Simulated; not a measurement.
In LDA in a plane-wave PAW code, CdS in the zinc blende structure (F-43m) relaxes to a = 5.757 Å. S has 4 nearest neighbours from 2.49 Å (tetrahedral); Cd has 4 nearest neighbours from 2.49 Å (tetrahedral). Its formation energy from the elements is -61 kJ/mol of atoms, with no fitted shifts.

It is gapped at this level: 0.95 eV (direct). The valence maximum lies at Γ and the conduction minimum at Γ. Electrons at the band edge weigh 0.11 mₑ (isotropic).

An equation-of-state fit gives a bulk modulus of 680 kbar. The relaxed-ion elastic constants in GPa are C11 = 81.7, C12 = 61.3, C44 = 27.8. The elastic constants imply a Debye temperature near 224 K. Perturbation theory gives ε∞ = 6.63. Letting the ions move raises it to ε0 = 9.79. Born charges are S -2.13, Cd +2.13 e. The phonon dispersion is stable (no imaginary branch). Without the LO–TO term the highest mode at Γ lies at 244 cm⁻¹.

Measured, for comparison: gap (eV) 2.48 [0 K or low temperature; 4 K; as given in arXiv:1206.3780] against 0.95 (no spin–orbit coupling); a (Å) 5.832 [room temperature; as given in arXiv:1206.3780] against 5.757. The calculation is for a static lattice.

The LDA relaxation kept the symmetry of its start. The references are the lowest solids computed at this level, not always the standard phases. Scalar-relativistic: spin–orbit coupling is off unless named, which matters more the heavier the elements.

Potentials: the later of the program's two PAW sets.
